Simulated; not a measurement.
Input file for the program:

Input:
```yaml
crystal:
  lattice:
    - [1.6558573149, -5.086189718, 0.0]
    - [1.6558573149, 5.086189718, 0.0]
    - [0.0, 0.0, 4.1194806452]
  atoms:
    - { symbol: P, position: [0.3935349564, 0.6064650436, 0.5706783616] }
    - { symbol: P, position: [0.6064650436, 0.3935349564, 0.4293216384] }
    - { symbol: P, position: [0.8935349564, 0.1064650436, 0.9293216384] }
    - { symbol: P, position: [0.1064650436, 0.8935349564, 0.0706783616] }
kpoints:
  mp_grid: { grid: [13, 13, 10] }
  band_path:
    path:
      - [[0.0, 0.0, 0.0], [-0.5, 0.5, 0.0], [-0.2764972449, 0.7235027551, 0.0]]  # Γ-Y-C_0
      - [[0.2764972449, 0.2764972449, 0.0], [0.0, 0.0, 0.0], [0.0, 0.0, 0.5], [0.2764972449, 0.2764972449, 0.5]]  # Σ_0-Γ-Z-A_0
      - [[-0.2764972449, 0.7235027551, 0.5], [-0.5, 0.5, 0.5], [-0.5, 0.5, 0.0]]  # E_0-T-Y
      - [[0.0, 0.0, 0.0], [0.0, 0.5, 0.0], [0.0, 0.5, 0.5], [0.0, 0.0, 0.5], [-0.5, 0.5, 0.5]]  # Γ-S-R-Z-T
    npoints: 10
basis: { xc_grid: 2 }
hamiltonian:
  xc: lda
  pseudopotentials: { paw: { folder: ./paw }, kind: paw }
scf:
  n_extra_bands: 8
  convergence: { dr2_threshold: 0.0000000001 }
  occupations: { method: gaussian, width: 0.05 }
checkpoint: { write: metal.run }
output:
  forces: true
  stress: true
  eigenvalues: true
  cutoff_correction: 700 eV
  dos:
    e_range: [-15.0, 12.0]
    de: 0.05
    nscf_kmesh: { grid: [20, 20, 15] }
    projected: { site_lists: { cell: [P] } }
```

Output (shortened):

```
Pseudopotential: P, paw, valence charge 5
Functional definition: SPW92
Crystal: 4 atoms, lattice volume = 69.389 Å³
Basis set: ecut = 420 eV, 1349 PW (Γ), exchange–correlation on 72×72×60 points (8 copies of the dense FFT grid, shifted against one another)
Bands: 18, of which v1, the nominal top of the filled ones, is band 10 counted from 1 (9 counted from 0)
Symmetry: 8 space group operations
Space group: Cmce (ITA 64), of the structure as read, at distance tolerance 4.1e-5 Å
k-points: 294 of 1690
SCF iter   1: F=—  HF=-2904.076064 eV  |F-HF|=—  |Δ(HF+E_count)|=         —  Δρ=3.95e-2  dr2=7.17e-1  ethr=3.10e-3  ⟨swp⟩=8.1  Hψ=39884  notcnv=0  defer=56
preconditioner: auto → Kerker (q_TF=auto, 2.217 Å⁻¹)
SCF iter   2: F=—  HF=-2903.917048 eV  |F-HF|=—  |Δ(HF+E_count)|=   1.59e-1  Δρ=2.33e-2  dr2=2.67e-1  ethr=3.10e-3  ⟨swp⟩=1.0  Hψ=7644  notcnv=0  defer=116
SCF iter   3: F=—  HF=-2903.833155 eV  |F-HF|=—  |Δ(HF+E_count)|=   8.39e-2  Δρ=1.88e-3  dr2=1.29e-3  ethr=1.33e-3  ⟨swp⟩=3.0  Hψ=9093  notcnv=0  defer=266
SCF iter   4: F=—  HF=-2903.833170 eV  |F-HF|=—  |Δ(HF+E_count)|=   1.49e-5  Δρ=4.56e-4  dr2=1.57e-4  ethr=6.44e-6  ⟨swp⟩=2.2  Hψ=6590  notcnv=0  defer=743
SCF iter   5: F=—  HF=-2903.833177 eV  |F-HF|=—  |Δ(HF+E_count)|=   7.72e-6  Δρ=7.03e-5  dr2=3.31e-6  ethr=7.86e-7  ⟨swp⟩=2.3  Hψ=7530  notcnv=0  defer=743
SCF iter   6: F=—  HF=-2903.833176 eV  |F-HF|=—  |Δ(HF+E_count)|=   1.12e-6  Δρ=1.43e-5  dr2=1.66e-7  ethr=1.65e-8  ⟨swp⟩=2.7  Hψ=7126  notcnv=0  defer=743
SCF iter   7: F=—  HF=-2903.833176 eV  |F-HF|=—  |Δ(HF+E_count)|=   2.34e-7  Δρ=2.63e-6  dr2=1.05e-8  ethr=8.30e-10  ⟨swp⟩=2.6  Hψ=7819  notcnv=0  defer=743
SCF iter   8: F=—  HF=-2903.833176 eV  |F-HF|=—  |Δ(HF+E_count)|=   1.91e-9  Δρ=5.15e-7  dr2=5.69e-10  ethr=5.23e-11  ⟨swp⟩=2.3  Hψ=6367  notcnv=0  defer=743
SCF iter   9: F=-2903.833176 eV  HF=-2903.833176 eV  |F-HF|=1.09e-11  |Δ(HF+E_count)|=  1.27e-10  Δρ=1.23e-7  dr2=1.87e-11  ethr=1.00e-12  ⟨swp⟩=13.0  Hψ=31162  notcnv=0
SCF 1 converged in 9 iterations: F = -2903.833176 eV  dr2 = 1.87e-11
NSCF: frozen V_eff on 114 k-points
NSCF: frozen V_eff on 888 k-points
SCF converged after 9 iterations
Free energy (F): -2903.833176 eV
Harris-Foulkes:  -2903.833176 eV  (|F-HF|=1.09e-11)
Internal energy: -2903.832931 eV  (E = F + TS)
E sigma→0 (E₀):  -2903.833053 eV
Entropy (-TS):   -0.000245 eV (-0.061 meV/atom)
Estimated correction to a cutoff of 700 eV: -0.002755 eV
Fermi energy:    8.472960 eV
--- Per-component energies (eV) ---
  E_band       = 34.559264
  E_kinetic    = 276.251780
  E_local      = -211.346929  (includes V_loc(G=0)·N_el)
  E_nonlocal   = 135.204243
  E_hartree    = 56.734840
  E_xc         = -289.424218
  E_vxc        = -245.983781  (∫ρ·V_xc dr)
  E_paw        = -2116.805525  (= ΣΔE_a)
  E_vpaw       = -33.035781  (= ΣTr[D̂ρ^β])
  E_aug_tail   =  0.000000  (compensation charges beyond the density's cutoff)
  E_ewald      = -754.916529
  E_core_change = 0.469406  (= ΣΔE_core)
  E_smearing   = -0.000245  (= −TS)
  E_closure    =  0.000000  (closes the sum)
  Σ components = -2903.833176   (vs F -2903.833176, Δ=0.00e0)
  [band-id]    e_kinetic+e_local+e_nonlocal+2·e_hartree+e_vxc+e_vpaw+e_augmentation_tail = 34.559213   (vs E_band 34.559264, Δ=-5.05e-5)
--- Forces (eV/Å), atoms counted from 1 ---
  atom   1  P      0.00000000     0.00177226     0.00314788
  atom   2  P      0.00000000    -0.00177226    -0.00314788
  atom   3  P      0.00000000     0.00177226    -0.00314788
  atom   4  P      0.00000000    -0.00177226     0.00314788
  max |Σ_I F_I| component: 1.39e-17 eV/Å
--- Stress (GPa, compression-positive) ---
        0.002617       0.000000       0.000000
        0.000000       0.011651       0.000000
        0.000000       0.000000      -0.012054
  P = ⅓ Tr σ = 0.0007 GPa (0.007 kbar)
--- Band table (eV; the first three rows and the last of 294) ---
  k-point 0: bands = ["-7.5706", "-4.1512", "-0.5343", "1.1149", "3.3392", "4.4034", "4.4133", "5.6202", "5.8412", "7.1898", "9.5558", "9.6917", "10.3622", "12.0380", "14.0364", "14.8341", "15.6300", "15.7833"]
  k-point 1: bands = ["-7.5016", "-4.2110", "-0.7096", "1.1517", "3.6877", "3.7351", "4.4559", "5.8483", "6.3388", "6.7857", "9.5291", "10.2352", "10.3257", "11.7552", "13.5330", "14.4588", "15.6494", "16.2494"]
  k-point 2: bands = ["-7.2967", "-4.4251", "-0.9879", "1.1949", "2.8596", "4.4581", "4.6089", "5.8537", "6.0242", "7.3746", "9.7780", "10.1370", "11.0937", "11.1960", "12.6464", "14.1608", "15.5247", "16.6838"]
  k-point 293: bands = ["-5.7922", "-5.7922", "-1.4501", "-1.4501", "5.3526", "5.3526", "6.0385", "6.0385", "7.3448", "7.3448", "9.7986", "9.7986", "11.2465", "11.2465", "11.2907", "11.2907", "15.2629", "15.2629"]
```

Cost: around 70 core-seconds (rough) on shared cores.

The LDA relaxation kept the symmetry of its start. Black phosphorus is a crystal of weakly bound layers, here computed without a dispersion correction: the cell and the soft elastic constants depend strongly on that. The measured gap is 0.35 eV (temperature not stated; as given in arXiv:1807.05623), which this level misses: in this LDA cell the valence and conduction bands overlap.

Potentials: the earlier of the program's two PAW sets. The files were generated under PBE; for other functionals the program regenerates the frozen cores, and for LDA and PBEsol the local potential too.

The program is a plane-wave DFT code.
